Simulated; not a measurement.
System: hcp Ti. Method: LDA (plane waves, PAW).

Run with plane-wave cutoff 520 eV, 24×24×14 k mesh (along the axes of the cell as run), Fermi–Dirac smearing 0.031 eV (set by the program), no spin polarisation, scalar-relativistic PAW data made under PBE.

Computed at the level's own relaxed cell.

Elastic tensor (GPa, Voigt notation, ions relaxed):

```
  185.3    98.6    92.1     0.0     0.0     0.0
   98.6   185.3    92.1     0.0     0.0     0.0
   92.1    92.1   207.5     0.0     0.0     0.0
    0.0     0.0     0.0    36.5     0.0     0.0
    0.0     0.0     0.0     0.0    36.5     0.0
    0.0     0.0     0.0     0.0     0.0    43.3
```

**Question.** Work out the Voigt, Reuss and Hill averages of the bulk and shear moduli, Young's modulus and Poisson's ratio from the printed constants.

**Answer.** K_V = [C11 + C22 + C33 + 2(C12 + C13 + C23)]/9 = [578.1 + 2 × 282.8]/9 = 127.1 GPa. G_V = [578.1 − 282.8 + 3 × 116.3]/15 = 42.9 GPa. From the compliances S = C⁻¹, K_R = 126.9 and G_R = 42.0 GPa. Hill means: K = 127.0, G = 42.5 GPa. E = 9KG/(3K + G) = 115 GPa, ν = (3K − 2G)/(6K + 2G) = 0.35, K/G = 2.99.

Measured, for comparison: elastic constant C11 176 GPa, elastic constant C12 87 GPa, elastic constant C44 51 GPa, elastic constant C33 191 GPa, elastic constant C13 68 GPa (4 K, zero-point motion not removed; as tabulated in Ferrari et al. (2019), arXiv:1905.01197). Computed (rounded) less measured: elastic constant C11 +5 %, elastic constant C12 +13 %, elastic constant C44 -28 %, elastic constant C33 +9 %, elastic constant C13 +35 %.

The computed numbers hold no vibrational or temperature effects.

The program is a first-principles code.
